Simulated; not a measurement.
**NH₃ (triplet): correlated methods under varied settings at distance H1–H2 along a hydrogen transfer = 0.913 Å**

Aim: run NH₃ (triplet) at one geometry under a spread of methods and options, and see what each costs and gives.

Computed with an electronic-structure code, Gaussian basis. Level: the settings change from run to run.

7 further runs of the same task are left out: 5 that didn't finish, 2 set aside as unsound or not needed.

### Step 1. What is computed

The geometry derives from fragments relaxed apart (PBE0/def2-TZVP) and kept rigid, so it is no stationary point. A hydrogen atom is moved between rigid fragments.

4 atoms, charge 0, spin multiplicity 3.

Atoms are counted from 1 here; the program's logs count them from 0.

Bond lengths: H2–N3 1.107 Å, N3–H4 1.040 Å. Angles: H2–N3–H4 105.0°.

### Step 2. CASSCF(4,4)/cc-pVDZ

in.yaml

```yaml
crystal:
  periodic: [false, false, false]
  atoms:
    - {symbol: H, position_ang: [-1.850856, 0.059434, 0.000000]}
    - {symbol: H, position_ang: [-0.937856, 0.059434, 0.000000]}
    - {symbol: N, position_ang: [0.169144, 0.059434, 0.000000]}
    - {symbol: H, position_ang: [0.438226, -0.944792, 0.000000]}
basis:
  gaussian: {orbitals: cc-pVDZ}
magnetization: {spin_polarized: false, initial_magnetization: 2}
correlation: {active_space: {window: {electrons: 4, orbitals: 4}}}
scf: {lower_state_search: full}
output: {forces: true}
```

The run is started by

```bash
$ dft run in.yaml --threads 1 --pin off --events-out ev --progress --plain --max-ram 2393MiB
```

The program printed:

```text
Functional definition: HF
  name "HF"
  cite "Fock, Z. Phys. 61, 126 (1930) doi:10.1007/BF01340294"
  parent pbe
  exchange = exact_x
  correlation = 0
268 factors; integrals over basis functions are off by at most 1.4e-3 eV
mean field evaluation 1: about -1523.9049 eV, gradient 1.2e1 eV
mean field evaluation 2: about -1523.9051 eV, gradient 1.2e1 eV
mean field evaluation 4: about -1524.3865 eV, gradient 2.2e0 eV
mean field evaluation 8: about -1524.4140 eV, gradient 1.7e-1 eV
mean field evaluation 16: about -1507.1487 eV, gradient 4.2e1 eV
mean field evaluation 32: about -1522.9734 eV, gradient 1.1e1 eV
mean field evaluation 64: about -1524.4148 eV, gradient 1.0e-1 eV
mean field -1524.41516025 eV, -56.0212238536 hartree, gradient 4.8e-6 eV, S^2 2.000000; 5 other end points of the search recorded, 0 dependent functions left out
reference -1524.41516025 eV, -56.0212238536 hartree; 6, 4 occupied and 23, 25 virtual orbitals, 268 factors
state -1525.18194829 eV, -56.0494027942 hartree
the calculation of the forces begins
Total energy: -1525.18194829 eV, -56.0494027942 hartree
Atom 0 at    -1.850856     0.059434     0.000000 Å, force    -2.312671    -0.138932     0.000000 eV/Å
Atom 1 at    -0.937856     0.059434     0.000000 Å, force    -0.069119    -0.061023     0.000000 eV/Å
Atom 2 at     0.169144     0.059434     0.000000 Å, force     2.903179    -0.451875    -0.000000 eV/Å
Atom 3 at     0.438226    -0.944792     0.000000 Å, force    -0.521389     0.651831     0.000000 eV/Å
Dipole moment:    -0.052896    -0.320710     0.000000 e Å
```

Run time: 0.33 s. Hardware: 1 thread of Arm Neoverse V1, shared host.

From the report: 36 determinants; active occupations 1.97, 1.00, 1.00, 0.03.

### Step 3. NEVPT4(SD)(6,4)/def2-mTZVP

in.yaml: that of step 2 with these lines changed.

```diff
@@ -8,6 +8,5 @@
 basis:
-  gaussian: {orbitals: cc-pVDZ}
+  gaussian: {orbitals: def2-mTZVP}
 magnetization: {spin_polarized: false, initial_magnetization: 2}
-correlation: {active_space: {window: {electrons: 4, orbitals: 4}}}
-scf: {lower_state_search: full}
-output: {forces: true}
+correlation: {method: fic_nevpt4_sd, electrons: valence, active_space: {window: {electrons: 6, orbitals: 4}}}
+scf: {lower_state_search: light}
```

Launched as before.

The program printed:

```text
Functional definition: HF
  name "HF"
  cite "Fock, Z. Phys. 61, 126 (1930) doi:10.1007/BF01340294"
  parent pbe
  exchange = exact_x
  correlation = 0
264 factors; integrals over basis functions are off by at most 1.3e-3 eV
mean field evaluation 1: about -1524.0231 eV, gradient 1.3e1 eV
mean field evaluation 2: about -1524.0238 eV, gradient 1.3e1 eV
mean field evaluation 4: about -1524.6463 eV, gradient 2.7e0 eV
mean field evaluation 8: about -1524.6856 eV, gradient 2.2e-1 eV
mean field evaluation 16: about -1524.6875 eV, gradient 9.9e-7 eV
mean field -1524.68748727 eV, -56.0312316868 hartree, gradient 9.9e-7 eV, S^2 2.000000; 0 other end points of the search recorded, 0 dependent functions left out
reference -1524.68748727 eV, -56.0312316868 hartree; 6, 4 occupied and 22, 24 virtual orbitals, 264 factors
state -1524.68748727 eV, -56.0312316868 hartree
state -1524.68748727 eV, -56.0312316868 hartree; corrected -1529.64523593 eV, -56.2134255897 hartree
WARN: 2 active orbitals are nearly empty or full. The corrections depend on them more than the energy does, and are more stable in an active space without them
Total energy: -1529.64523593 eV, -56.2134255897 hartree
```

It took 0.42 s on 1 thread of Arm Neoverse V1, shared host.

From the report: 6 determinants; active occupations 2.00, 2.00, 1.00, 1.00. The report marks this result as in doubt.

### Step 4. HF/6-31G

in.yaml

```yaml
crystal:
  periodic: [false, false, false]
  atoms:
    - {symbol: H, position_ang: [-1.850856, 0.059434, 0.000000]}
    - {symbol: H, position_ang: [-0.937856, 0.059434, 0.000000]}
    - {symbol: N, position_ang: [0.169144, 0.059434, 0.000000]}
    - {symbol: H, position_ang: [0.438226, -0.944792, 0.000000]}
basis:
  gaussian: {orbitals: 6-31G}
magnetization: {spin_polarized: true, initial_magnetization: 2}
hamiltonian: {xc: hf}
accuracy: high
scf: {lower_state_search: off}
output: {orbitals: {seedname: orbitals}}
```

Launched as before.

The program printed:

```text
Functional definition: HF
  name "HF"
  cite "Fock, Z. Phys. 61, 126 (1930) doi:10.1007/BF01340294"
  parent pbe
  exchange = exact_x
  correlation = 0
these checks for a lower state are left out or cut short: stability, starts, cluster_reference, orbital_swaps, neighbouring_geometries, increment
345 factors; integrals over basis functions are off by at most 3.8e-9 eV
mean field evaluation 1: about -1523.1949 eV, gradient 9.8e0 eV
mean field evaluation 2: about -1523.1953 eV, gradient 9.8e0 eV
mean field evaluation 4: about -1523.8899 eV, gradient 1.6e0 eV
mean field evaluation 8: about -1523.9211 eV, gradient 3.0e-3 eV
mean field -1523.92107554 eV, -56.0030665752 hartree, gradient 2.5e-8 eV, S^2 2.038178; 0 other end points of the search recorded, 0 dependent functions left out
reference -1523.92107554 eV, -56.0030665752 hartree; 6, 4 occupied and 9, 11 virtual orbitals, 345 factors
Total energy: -1523.92107554 eV, -56.0030665752 hartree
Checks for a lower state left out: stability, starts, cluster_reference, orbital_swaps, neighbouring_geometries, increment
```

It took 0.09 s on 1 thread of Arm Neoverse V1, shared host.

From the report: ⟨S²⟩ of the determinant 2.038 (pure triplet: 2.00).

### Step 5. CISD/def2-TZVP

in.yaml

```yaml
crystal:
  periodic: [false, false, false]
  atoms:
    - {symbol: H, position_ang: [-1.850856, 0.059434, 0.000000]}
    - {symbol: H, position_ang: [-0.937856, 0.059434, 0.000000]}
    - {symbol: N, position_ang: [0.169144, 0.059434, 0.000000]}
    - {symbol: H, position_ang: [0.438226, -0.944792, 0.000000]}
basis:
  gaussian: {orbitals: def2-TZVP}
magnetization: {spin_polarized: false, initial_magnetization: 2}
correlation: {active_space: {ras: {orbitals: [3, 2, 43], electrons: 8, max_holes: 2, max_particles: 2}, fixed_orbitals: true}}
```

Launched as before.

The program printed:

```text
Functional definition: HF
  name "HF"
  cite "Fock, Z. Phys. 61, 126 (1930) doi:10.1007/BF01340294"
  parent pbe
  exchange = exact_x
  correlation = 0
344 factors; integrals over basis functions are off by at most 1.6e-3 eV
mean field evaluation 1: about -1524.2943 eV, gradient 1.3e1 eV
mean field evaluation 2: about -1524.2940 eV, gradient 1.3e1 eV
mean field evaluation 4: about -1524.8895 eV, gradient 2.7e0 eV
mean field evaluation 8: about -1524.9285 eV, gradient 2.2e-1 eV
mean field evaluation 16: about -1524.9305 eV, gradient 1.2e-6 eV
mean field -1524.93051624 eV, -56.0401628368 hartree, gradient 1.2e-6 eV, S^2 2.000000; 0 other end points of the search recorded, 0 dependent functions left out
reference -1524.93051624 eV, -56.0401628368 hartree; 6, 4 occupied and 43, 45 virtual orbitals, 344 factors
state -1530.74069518 eV, -56.2536829747 hartree
Total energy: -1530.74069518 eV, -56.2536829747 hartree
```

It took 1.5 s on 1 thread of Arm Neoverse V1, shared host.

From the report: 79,390 determinants.

### Step 6. The runs in one table

Where basis and cores are those of an earlier FCI/6-31G run (-1526.8522 eV), and the state is the same kind, the miss against it is given. † marks a result that the program doubts.

| level | correlated | functions | energy (eV) | from FCI (meV) | time |
| --- | --- | --- | --- | --- | --- |
| CASSCF(4,4)/cc-pVDZ |  | 29 | -1525.1819 |  | 0.33 s |
| NEVPT4(SD)(6,4)/def2-mTZVP † | valence | 28 | -1529.6452 |  | 0.42 s |
| HF/6-31G |  | 15 | -1523.9211 | 2931.1 | 0.09 s |
| CISD/def2-TZVP | outside noble gas | 49 | -1530.7407 |  | 1.5 s |

### Step 7. Results

| quantity | value |
| --- | --- |
| runs | 4 |
| quickest | HF/6-31G, 0.09 s |
| slowest | CISD/def2-TZVP, 1.5 s |

**Reading.** Total energies in different bases, with other cores or another treatment of relativity can't be set against each other. CISD/def2-TZVP took 17 times as long as HF/6-31G; the jobs differ in more than the method. Hartree-Fock, CASSCF and CASCI lack dynamic correlation by design.
